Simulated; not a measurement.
**Si₂N (quartet): from a generated start to a stationary point**

Where does this start of Si₂N (quartet) end when it is relaxed?

Method: UKS PBE0/def2-TZVP; program: unnamed code, Gaussian basis.

## Step 1: Where the work starts

3 atoms, charge 0, spin multiplicity 4.

Atoms are counted from 1 here; the program's logs count them from 0.

Bond lengths: N1–Si2 1.577 Å, Si2–Si3 2.183 Å. Angles: N1–Si2–Si3 180.0°.

As a file:

```xyz
3

N     0.0000    0.0000   -1.7793
Si    0.0000    0.0000   -0.2019
Si    0.0000    0.0000    1.9812
```

The start was built by rule and, where that kept it together, relaxed with GFN2-xTB. Sticks and bond lists go by distance. 

## Step 2: Relaxation

in.yaml

```yaml
crystal:
  periodic: [false, false, false]
  atoms:
    - {symbol: N, position_ang: [0.000000, 0.000000, -1.779256]}
    - {symbol: Si, position_ang: [0.000000, 0.000000, -0.201927]}
    - {symbol: Si, position_ang: [0.000000, 0.000000, 1.981183]}
basis:
  gaussian: {orbitals: def2-TZVP}
magnetization: {spin_polarized: true, initial_magnetization: 3}
hamiltonian: {xc: pbe0}
relax: {f_tol: 0.004, max_steps: 80}
```

Run with:

```console
$ dft run in.yaml --threads 1 --pin off --events-out ev --progress --plain --max-ram 2176MiB
```

What it wrote:

```text
Functional definition: PBE0
  name "PBE0"
  cite "Adamo & Barone, J. Chem. Phys. 110, 6158 (1999) doi:10.1063/1.478522"
  cite "Perdew, Burke & Ernzerhof, Phys. Rev. Lett. 77, 3865 (1996) doi:10.1103/PhysRevLett.77.3865"
  parent pbe
  parameter a = 0.25
  parameter kappa = 0.804
  parameter beta = 0.06672455060314922
  exchange = (1 - a)*pbe_x(kappa = kappa, mu = beta*pi^2/3) + a*exact_x
  correlation = pbe_c(beta = beta)
691 factors; their error is unknown
mean field evaluation 1: about -17212.8206 eV, gradient 5.8e1 eV
mean field evaluation 2: about -16991.2108 eV, gradient 1.4e2 eV
mean field evaluation 4: about -17227.0453 eV, gradient 2.4e1 eV
mean field evaluation 8: about -17231.6117 eV, gradient 8.3e-1 eV
mean field evaluation 16: about -17231.6937 eV, gradient 2.3e-3 eV
mean field evaluation 32: about -17231.8298 eV, gradient 4.8e-1 eV
mean field evaluation 64: about -17231.8817 eV, gradient 5.9e-6 eV
mean field -17231.88166592 eV, -633.2599710336 hartree, gradient 5.9e-6 eV, S^2 3.775888; 4 other end points of the search recorded, 0 dependent functions left out
the calculation of the forces begins
reference -17231.88168967 eV, -633.2599719063 hartree; 19, 16 occupied and 86, 89 virtual orbitals, 691 factors
relax step   1: F+E_penalty+E_count = -17231.88166592 eV  Δ(F+E_penalty+E_count) = +0.000e0 eV  max|allowed force component| = 3.541e0 eV/Å  Δτ_max = 0.0000 Å  (203 SCF iters, accepted)
these checks for a lower state are left out or cut short: starts, cluster_reference, orbital_swaps, neighbouring_geometries, increment
691 factors; their error is unknown
mean field -17232.00746403 eV, -633.2645940290 hartree, gradient 1.7e-5 eV, S^2 3.779053; 0 other end points of the search recorded, 0 dependent functions left out
the calculation of the forces begins
reference -17232.00748781 eV, -633.2645949029 hartree; 19, 16 occupied and 86, 89 virtual orbitals, 691 factors
relax step   2: F+E_penalty+E_count = -17232.00746403 eV  Δ(F+E_penalty+E_count) = -1.258e-1 eV  max|allowed force component| = 1.682e0 eV/Å  Δτ_max = 0.0462 Å  (53 SCF iters, accepted)
these checks for a lower state are left out or cut short: starts, cluster_reference, orbital_swaps, neighbouring_geometries, increment
691 factors; their error is unknown
mean field -17232.04359962 eV, -633.2659219872 hartree, gradient 2.7e-5 eV, S^2 3.783956; 0 other end points of the search recorded, 0 dependent functions left out
the calculation of the forces begins
reference -17232.04362342 eV, -633.2659228619 hartree; 19, 16 occupied and 86, 89 virtual orbitals, 691 factors
relax step   3: F+E_penalty+E_count = -17232.04359962 eV  Δ(F+E_penalty+E_count) = -3.614e-2 eV  max|allowed force component| = 2.824e-1 eV/Å  Δτ_max = 0.0292 Å  (60 SCF iters, accepted)
these checks for a lower state are left out or cut short: starts, cluster_reference, orbital_swaps, neighbouring_geometries, increment
691 factors; their error is unknown
mean field -17232.04465025 eV, -633.2659605975 hartree, gradient 2.1e-5 eV, S^2 3.785451; 0 other end points of the search recorded, 0 dependent functions left out
the calculation of the forces begins
reference -17232.04467405 eV, -633.2659614721 hartree; 19, 16 occupied and 86, 89 virtual orbitals, 691 factors
relax step   4: F+E_penalty+E_count = -17232.04465025 eV  Δ(F+E_penalty+E_count) = -1.051e-3 eV  max|allowed force component| = 2.243e-2 eV/Å  Δτ_max = 0.0042 Å  (48 SCF iters, accepted)
these checks for a lower state are left out or cut short: starts, cluster_reference, orbital_swaps, neighbouring_geometries, increment
691 factors; their error is unknown
mean field evaluation 96: about -17232.0447 eV, gradient 4.4e-5 eV
mean field -17232.04465965 eV, -633.2659609427 hartree, gradient 2.6e-5 eV, S^2 3.785362; 0 other end points of the search recorded, 0 dependent functions left out
the calculation of the forces begins
reference -17232.04468345 eV, -633.2659618174 hartree; 19, 16 occupied and 86, 89 virtual orbitals, 691 factors
relax step   5: F+E_penalty+E_count = -17232.04465965 eV  Δ(F+E_penalty+E_count) = -9.394e-6 eV  max|allowed force component| = 2.469e-4 eV/Å  Δτ_max = 0.0007 Å  (53 SCF iters, accepted)
691 factors; their error is unknown
mean field evaluation 128: about -17231.5792 eV, gradient 3.2e-4 eV
mean field -17232.04465965 eV, -633.2659609427 hartree, gradient 2.6e-5 eV, S^2 3.785362; 5 other end points of the search recorded, 0 dependent functions left out
the calculation of the forces begins
reference -17232.04468345 eV, -633.2659618174 hartree; 19, 16 occupied and 86, 89 virtual orbitals, 691 factors
Total energy: -17232.04468345 eV, -633.2659618174 hartree
Atom 0 at    -0.000000    -0.000000    -1.854944 Å, force     0.000000    -0.000000     0.000119 eV/Å
Atom 1 at     0.000000     0.000000    -0.194352 Å, force    -0.000000    -0.000000     0.000127 eV/Å
Atom 2 at    -0.000000    -0.000000     2.049296 Å, force     0.000000     0.000000    -0.000247 eV/Å
Dipole moment:     0.000000     0.000000     0.507831 e Å
```

It took 46 s on 1 thread of Arm Neoverse V1, shared host; peak memory 0.27 GiB.

Step by step:

```csv
step,energy from step 1 (eV),largest force component (eV/Å)
1,0.0000,3.5414
2,-0.1258,1.6824
3,-0.1619,0.2824
4,-0.1630,0.0224
5,-0.1630,0.0002
```

Bonds that changed most:

```csv
bond,before (Å),after (Å),change (Å)
N1–Si2,1.577,1.661,+0.083
Si2–Si3,2.183,2.244,+0.061
```

Mulliken charges at the end point, from the report:

```csv
atom,value (e)
N1,-0.33
Si2,0.37
Si3,-0.05
```

At the end: Bond lengths: N1–Si2 1.661 Å, Si2–Si3 2.244 Å. Angles: N1–Si2–Si3 180.0°.

## Step 3: Results

| quantity | value |
| --- | --- |
| steps | 5 |
| energy gained | 0.163 eV |
| shift from the start (rms) | 0.059 Å |
| total energy | -17232.0447 eV |
| dipole moment | 2.44 D |
| ⟨S²⟩ | 3.785 |

What this shows: The bonds of the start are those of the end. N1–Si2 went from 1.577 to 1.661 Å. No vibrations were run, so this is a stationary point, not a proven minimum, and this spin need not be the ground state's.
